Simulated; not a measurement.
In plane-wave PAW LDA, W in the bcc (W type) structure (Im-3m) relaxes to a = 3.136 Å.

Electronic character: metallic (no gap).

An equation-of-state fit gives a bulk modulus of 335 GPa. The relaxed-ion elastic constants in GPa are C11 = 566, C12 = 219, C44 = 150. The elastic constants imply a Debye temperature near 378 K.

Measured, for comparison: a (Å) 3.160 [static lattice; 0 K; as given in Daniel Mejia-Rodriguez, S. B. Trickey, Physical review. B. (2018), arXiv:1807.09216] against 3.136; B₀ (GPa) 312 [static lattice; 0 K; as given in Vázquez-Parga, Fernández-Martínez, Viñes, J. Chem. Theory Comput. (2023), doi:10.1021/acs.jctc.3c00612] against 335; C11 (GPa) 533 [0 K or low temperature; 0 K; as given in Rui Wang, Xiaoxiao Ma, Linfeng Zhang et al., Physical Review Materials (2022), arXiv:2209.12322] against 566. The calculation is for a static lattice.

Symmetry was held in the LDA relaxation. No spin polarisation was allowed. As this level gives no gap, shear constants depend on the k-mesh and smearing (Fermi–Dirac, 0.1 eV here). Spin–orbit coupling is left out wherever it is not named.

Potentials: the later of the program's two PAW sets.
